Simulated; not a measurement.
# BNH2 (triplet): inputs that go wrong at a displaced geometry (v2)

2 inputs are run for BNH2 (triplet) as typed; the log has to tell whether the result can be used and what must change.

Method: the settings change from run to run; program: unnamed code, Gaussian basis.

## (1) The geometry

The geometry is a PBE0/def2-TZVP stationary point (not a proven minimum) with its atoms shifted at random (size 0.100 Å).

4 atoms, charge 0, spin multiplicity 3.

Atoms are counted from 1 here; the program's logs count them from 0.

Bond lengths: B1–N2 1.375 Å, B1–H3 1.199 Å, N2–H4 0.959 Å. Angles: N2–B1–H3 112.5°, B1–N2–H4 140.2°.

Coordinates:

| atom | x (Å) | y (Å) | z (Å) |
| --- | --- | --- | --- |
| B1 | 0.0896 | -0.1245 | 0.7669 |
| N2 | -0.0753 | -0.0145 | -0.5934 |
| H3 | 0.0013 | 0.9319 | 1.3270 |
| H4 | 0.0844 | 0.6054 | -1.3069 |

## (2) Try 1

in.yaml reads:

```yaml
crystal:
  periodic: [false, false, false]
  atoms:
    - {symbol: B, position_ang: [0.089570, -0.124495, 0.766907]}
    - {symbol: N, position_ang: [-0.075304, -0.014537, -0.593381]}
    - {symbol: H, position_ang: [0.001316, 0.931875, 1.327007]}
    - {symbol: H, position_ang: [0.084425, 0.605446, -1.306893]}
basis:
  gaussian: {orbitals: cc-pVDZ}
magnetization: {spin_polarized: false, initial_magnetization: 2}
correlation: {method: fic_mrcisd_q, electrons: all, active_space: {window: {electrons: 4, orbitals: 4}, states: [{multiplicity: 3, irrep: E1u, weights: [1]}]}}
scf: {lower_state_search: off}
```

Run with:

```
dft run in.yaml --threads 1 --pin off --events-out ev --progress --plain --max-ram 2393MiB
```

The log of the run:

```text
Functional definition: HF
  name "HF"
  cite "Fock, Z. Phys. 61, 126 (1930) doi:10.1007/BF01340294"
  parent pbe
  exchange = exact_x
  correlation = 0
these checks for a lower state are left out or cut short: stability, starts, cluster_reference, orbital_swaps, neighbouring_geometries, increment
702 factors; integrals over basis functions are off by at most 2.0e-7 eV
mean field evaluation 1: about -2180.0269 eV, gradient 1.8e1 eV
mean field evaluation 2: about -2180.0278 eV, gradient 1.8e1 eV
mean field evaluation 4: about -2181.9351 eV, gradient 2.7e0 eV
mean field evaluation 8: about -2182.0241 eV, gradient 1.9e-1 eV
mean field -2182.03002393 eV, -80.1881243464 hartree, gradient 2.5e-6 eV, S^2 2.000000; 0 other end points of the search recorded, 0 dependent functions left out
reference -2182.03002393 eV, -80.1881243464 hartree; 8, 6 occupied and 30, 32 virtual orbitals, 702 factors
Error: the irrep E1u is not accepted for these orbitals, which take A, or 1 to 1
```

Wall time 0.18 s (1 thread of Arm Neoverse V2, shared host).

Diagnosis: The run stopped with an error. The symmetry label isn't in the molecule's group. Fix: name an irrep that the log lists.

## (3) Try 2

in.yaml reads:

```yaml
crystal:
  periodic: [false, false, false]
  atoms:
    - {symbol: B, position_ang: [0.089570, -0.124495, 0.766907]}
    - {symbol: N, position_ang: [-0.075304, -0.014537, -0.593381]}
    - {symbol: H, position_ang: [0.001316, 0.931875, 1.327007]}
    - {symbol: H, position_ang: [0.084425, 0.605446, -1.306893]}
basis:
  gaussian: {orbitals: cc-pVDZ}
magnetization: {spin_polarized: false, initial_magnetization: 2}
correlation: {method: fic_mrcisd_q, electrons: valence, active_space: {window: {electrons: 4, orbitals: 4}, states: [{multiplicity: 3, weights: [1, 1]}], root: 2}}
```

Launched as before.

The log of the run:

```text
Error: the active space averages no state 2, counted from zero
```

It took 0.03 s on 1 thread of Arm Neoverse V2, shared host.

**Diagnosis.** The run was refused. The root asked for lies beyond the states averaged. Cure: average more states or name a lower root.

## (4) Summary

| try | level | ended | cause | time |
| --- | --- | --- | --- | --- |
| 1 | MRCISD+Q(4,4)/cc-pVDZ | stopped by an error | the symmetry label isn't in the molecule's group | 0.18 s |
| 2 | MRCISD+Q(4,4)/cc-pVDZ | refused | the root asked for lies beyond the states averaged | 0.03 s |

1 stopped by an error, 1 refused.
